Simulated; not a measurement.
## Zinc-blende CuI, enthalpy of formation

Reference value: -0.352 ± 0.01 eV/atom (measured, 298 K, copied from a table, unchecked, no zero-point or thermal correction; as tabulated in Wang et al. (2021), doi:10.1038/s41598-021-94550-5).

**Question.** Which of these levels comes closest to the reference?
(A) r²SCAN+rVV10
(B) r²SCAN0
(C) PBEsol-D3(BJ)
(D) PBE-D3(BJ)

**Answer.** B, r²SCAN0

```
level (code)            value (eV/atom)  difference (eV/atom)
----------------------  ---------------  --------------------
PBE-D3(BJ)              -0.049                +0.303
PBEsol-D3(BJ)           -0.019                +0.333
r²SCAN+rVV10            -0.167                +0.185
r²SCAN0                 -0.440                -0.088
```

Closest of the ranked levels: r²SCAN0 (-0.088 eV/atom). Farthest off among them: PBEsol-D3(BJ) (+0.333 eV/atom). No ranked level lands within 0.05 eV/atom.

The reference isn't brought to a static lattice, while the calculations are for one, so the differences are not the levels' errors alone.  Density-functional levels without +SOC have no spin–orbit coupling, which shifts binding energies of heavy elements. Each level is taken at its own relaxed cell. Cutoffs and k meshes differ between the levels. The program's density-functional and Hartree–Fock values are scalar-relativistic unless marked +SOC, with PAW data made under PBE.

Differences are worked out from the printed values.
